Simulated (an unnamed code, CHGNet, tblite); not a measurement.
Ladder of methods for the lattice parameter c of wurtzite ZnO

Reference value: 5.204 Å (measured, 4 K, not corrected to a static lattice; as tabulated in arXiv:1206.3780).

```
level (code)           value (Å)  difference (%)
---------------------  ---------  --------------
IPEA1-xTB (tblite)         5.160           -0.85
CHGNet 0.3.0 (CHGNet)      5.283           +1.52
LDA (unnamed code)               5.152           -1.00
PBE (unnamed code)               5.293           +1.71
PBE-D4 (unnamed code)            5.251           +0.90
r²SCAN (unnamed code)            5.211           +0.13
HSE06 (unnamed code)             5.222           +0.35
```

Leaving aside IPEA1-xTB, which can be fitted to such values or carry a doubt: Nearest, and too close to rank with a margin of 0.50 % picked here for doubts on the reference and the settings, and for temperature and zero-point motion: r²SCAN (+0.13 %), HSE06 (+0.35 %). Farthest off, and too close to rank by the same margin: PBE (+1.71 %), CHGNet 0.3.0 (+1.52 %). Within 2 %: CHGNet 0.3.0, LDA, PBE, PBE-D4, r²SCAN, HSE06. The lowest first-principles rung that does so: DFT without exact exchange (LDA, PBE, PBE-D4, r²SCAN).

The measured value isn't corrected to a static lattice, so vibrations enter the comparison. A static lattice is as a rule a little smaller than the measured one.  IPEA1-xTB: this parameter set was refitted to ionisation energies, not structures. IPEA1-xTB: the run uses a supercell at the zone centre in place of a k mesh. Cutoffs and k meshes differ between the levels. The unnamed code's density-functional and Hartree–Fock values are scalar-relativistic unless marked +SOC, with PAW data made under PBE.

Machine-learned potentials (CHGNet 0.3.0) are trained on DFT data, which may include these solids.

Differences are worked out from the printed values.

The unnamed code is an electronic-structure program.
